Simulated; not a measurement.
# Si2 (singlet): from Hartree-Fock to the top rungs at distance Si1–Si2 = 3.720 Å, cc-pVDZ, part 2 of 2

Gaussian basis; cc-pVDZ, core rule «outside noble gas», up to 10 orbitals frozen. Earlier steps stand in the parts before.

### Step 11. CASSCF and NEVPT2, 2 electrons in 2 orbitals

Contents of in.yaml:

```yaml
crystal:
  periodic: [false, false, false]
  atoms:
    - {symbol: Si, position_ang: [0.000000, 0.000000, 0.000000]}
    - {symbol: Si, position_ang: [0.000000, 0.000000, 3.720000]}
basis:
  gaussian: {orbitals: cc-pVDZ}
correlation: {method: sc_nevpt2, electrons: outside_noble_gas, active_space: {window: {electrons: 2, orbitals: 2}}}
```

The run is started by

```sh
> dft run in.yaml --threads 1 --pin off --events-out ev --progress --plain --max-ram 2393MiB
```

Standard output (excerpt; [...] marks lines left out):

```text
Functional definition: HF
  name "HF"
  cite "Fock, Z. Phys. 61, 126 (1930) doi:10.1007/BF01340294"
  parent pbe
[...]
372 factors; integrals over basis functions are off by at most 4.5e-4 eV
[...]
mean field -15717.05880771 eV, -577.5912577784 hartree, gradient 1.9e-6 eV, S^2 0.000000; 19 other end points of the search recorded, 0 dependent functions left out; unrestricted orbitals would lower it
reference -15716.37546900 eV, -577.5661455439 hartree; 14, 14 occupied and 22, 22 virtual orbitals, 372 factors
state -15718.58336249 eV, -577.6472841332 hartree
state -15718.58336249 eV, -577.6472841332 hartree; corrected -15722.08229873 eV, -577.7758676682 hartree
state -15717.46110753 eV, -577.6060420240 hartree
state -15717.46110753 eV, -577.6060420240 hartree; corrected -15720.23024940 eV, -577.7078061107 hartree
state -15718.58336249 eV, -577.6472841332 hartree; corrected -15722.08229873 eV, -577.7758676682 hartree
state -15717.56052373 eV, -577.6096955018 hartree
state -15717.56052373 eV, -577.6096955018 hartree; corrected -15720.66547660 eV, -577.7238004151 hartree
state -15718.58336249 eV, -577.6472841332 hartree; corrected -15722.08229873 eV, -577.7758676682 hartree
Total energy: -15722.08229873 eV, -577.7758676682 hartree
```

Run time: 3.4 s. Hardware: 1 thread of Arm Neoverse V1, shared host.

From the report: 4 determinants; active occupations 1.00, 1.00.

### Step 12. CASSCF and MRCISD+Q, 8 electrons in 8 orbitals

Contents of in.yaml:

```yaml
crystal:
  periodic: [false, false, false]
  atoms:
    - {symbol: Si, position_ang: [0.000000, 0.000000, 0.000000]}
    - {symbol: Si, position_ang: [0.000000, 0.000000, 3.720000]}
basis:
  gaussian: {orbitals: cc-pVDZ}
correlation: {method: fic_mrcisd_q, electrons: outside_noble_gas, active_space: {window: {electrons: 8, orbitals: 8}, shells: [{species: Si, l: s, shell: 3}, {species: Si, l: p, shell: 3}]}}
```

Launched as before.

Standard output (excerpt; [...] marks lines left out):

```text
Functional definition: HF
  name "HF"
  cite "Fock, Z. Phys. 61, 126 (1930) doi:10.1007/BF01340294"
  parent pbe
[...]
650 factors; integrals over basis functions are off by at most 9.6e-8 eV
[...]
mean field -15717.05884732 eV, -577.5912592339 hartree, gradient 1.8e-6 eV, S^2 0.000000; 18 other end points of the search recorded, 0 dependent functions left out; unrestricted orbitals would lower it
reference -15717.05884732 eV, -577.5912592339 hartree; 14, 14 occupied and 22, 22 virtual orbitals, 650 factors
state -15720.83601102 eV, -577.7300674395 hartree
contracted CI cycle   1: correlation 0.00000000 eV, 0.0000000000 hartree, residual 9.55e0 eV
contracted CI cycle   2: correlation -2.71249945 eV, -0.0996825162 hartree, residual 1.89e0 eV
contracted CI cycle   3: correlation -2.80454241 eV, -0.1030650325 hartree, residual 3.81e-1 eV
contracted CI cycle   4: correlation -2.80845328 eV, -0.1032087543 hartree, residual 8.13e-2 eV
contracted CI cycle   5: correlation -2.80864136 eV, -0.1032156662 hartree, residual 2.04e-2 eV
contracted CI cycle   6: correlation -2.80865256 eV, -0.1032160778 hartree, residual 4.73e-3 eV
contracted CI cycle   7: correlation -2.80865312 eV, -0.1032160983 hartree, residual 1.11e-3 eV
contracted CI cycle   8: correlation -2.80865315 eV, -0.1032160995 hartree, residual 2.94e-4 eV
state -15720.83601102 eV, -577.7300674395 hartree; corrected -15723.90152355 eV, -577.8427229471 hartree
Total energy: -15723.90152355 eV, -577.8427229471 hartree
Checks for a lower state left out: starts, orbital_swaps
```

It took 5.5 s on 1 thread of Arm Neoverse V1, shared host.

From the report: 1,184 determinants; active occupations 1.96, 1.95, 1.58, 1.00, 1.00, 0.41, 0.05, 0.05.

### Step 13. CASSCF and NEVPT2, 8 electrons in 8 orbitals

Contents of in.yaml:

```yaml
crystal:
  periodic: [false, false, false]
  atoms:
    - {symbol: Si, position_ang: [0.000000, 0.000000, 0.000000]}
    - {symbol: Si, position_ang: [0.000000, 0.000000, 3.720000]}
basis:
  gaussian: {orbitals: cc-pVDZ}
correlation: {method: sc_nevpt2, electrons: outside_noble_gas, active_space: {window: {electrons: 8, orbitals: 8}, shells: [{species: Si, l: s, shell: 3}, {species: Si, l: p, shell: 3}]}}
```

Same command.

Standard output (excerpt; [...] marks lines left out):

```text
Functional definition: HF
  name "HF"
  cite "Fock, Z. Phys. 61, 126 (1930) doi:10.1007/BF01340294"
  parent pbe
[...]
650 factors; integrals over basis functions are off by at most 9.6e-8 eV
[...]
mean field -15717.05884732 eV, -577.5912592339 hartree, gradient 1.8e-6 eV, S^2 0.000000; 18 other end points of the search recorded, 0 dependent functions left out; unrestricted orbitals would lower it
reference -15717.05884732 eV, -577.5912592339 hartree; 14, 14 occupied and 22, 22 virtual orbitals, 650 factors
state -15720.83601102 eV, -577.7300674395 hartree
state -15720.83601102 eV, -577.7300674395 hartree; corrected -15723.02971281 eV, -577.8106844933 hartree
Total energy: -15723.02971281 eV, -577.8106844933 hartree
Checks for a lower state left out: starts, orbital_swaps
```

Wall time 4.4 s (1 thread of Arm Neoverse V1, shared host).

From the report: 1,184 determinants; active occupations 1.96, 1.95, 1.58, 1.00, 1.00, 0.41, 0.05, 0.05.

### Step 14. Natural occupations

Natural occupations of the CASSCF valence state about the gap (report; correlated orbitals 1 to 8): 1.960, 1.954, 1.580, 1.000, 1.000, 0.411, 0.047, 0.047. The count of effectively unpaired electrons, Σ n²(2 − n)², is 2.90; a single determinant of this spin has 0.

### Step 15. The ladder

No level here is safe as a reference; RCCSDT(Q) serves as a yardstick only. Rows without a time come out of other runs: HF, MP2 and CCSD of CCSD(T), CCSDT of CCSDT(Q), CASSCF and MRCISD of the multireference runs.

Differences are taken before rounding.

```tsv
method	energy from the lowest RHF (kJ/mol)	from RCCSDT(Q) (kJ/mol)	time
UHF	-293.1	+369.6	
RMP2	-510.5	+152.3	
UMP2	-535.9	+126.8	
CISD	-406.4	+256.3	1.5 s
RCCSD	-561.6	+101.1	
UCCSD	-636.9	+25.8	
RCCSD(T)	-645.9	+16.8	7.5 s
UCCSD(T)	-644.4	+18.3	19 s
BCCD(T)	-649.0	+13.7	8 s
RCCSDT	-661.6	+1.2	
RCCSDT(Q)	-662.7	0	12 s
RCCSDTQ	-660.6	+2.1	1.7 min
CASSCF pair	-147.1	+515.6	
NEVPT2 pair	-484.7	+178.0	3.4 s
MRCISD pair	-561.8	+100.9	
MRCISD+Q pair	-654.5	+8.2	4 s
CASSCF valence	-364.4	+298.3	
NEVPT2 valence	-576.1	+86.6	4.4 s
MRCISD valence	-635.4	+27.3	
MRCISD+Q valence	-660.2	+2.5	5.5 s
```

Among the levels timed on like hardware and quicker than the yardstick, those that no quicker one beats, quickest first: CISD (1.5 s, +256.3 kJ/mol); NEVPT2 pair (3.4 s, +178.0 kJ/mol); MRCISD+Q pair (4 s, +8.2 kJ/mol); MRCISD+Q valence (5.5 s, +2.5 kJ/mol).

Not comparable, so not listed: CCSDT(Q) on UHF (they don't share determinant, frozen orbitals or solution with the rows shown, or repeat one).

Left out of the table: RHF (another determinant or state than the rows shown).

The program flags RCCSD(T), BCCD(T), RCCSDT(Q), RCCSDTQ as in doubt (see the logs), so the zero of the table is itself unsure.

### Step 16. Results

This closing draws on all 2 parts.

```
                      quantity          value
RCCSDT(Q) below the RHF energy     -6.8685 eV
           RMP2 from RCCSDT(Q)  +152.3 kJ/mol
           UMP2 from RCCSDT(Q)  +126.8 kJ/mol
          RCCSD from RCCSDT(Q)  +101.1 kJ/mol
       RCCSD(T) from RCCSDT(Q)   +16.8 kJ/mol
       UCCSD(T) from RCCSDT(Q)   +18.3 kJ/mol
    NEVPT2 pair from RCCSDT(Q)  +178.0 kJ/mol
  MRCISD+Q pair from RCCSDT(Q)    +8.2 kJ/mol
 NEVPT2 valence from RCCSDT(Q)   +86.6 kJ/mol
                 T1 diagnostic          0.037
effectively unpaired electrons           2.90
```

What this shows: RCCSD(T) lands +16.8 kJ/mol from the yardstick (2.5 % of the correlation energy). With 2.9 effectively unpaired electrons against 0 the state is strongly multireference. Coupled cluster took another determinant than the lowest Hartree-Fock one. Warnings: restricted reference is unstable; spin contamination; coupled cluster took another determinant than the lowest; large T1 diagnostic.
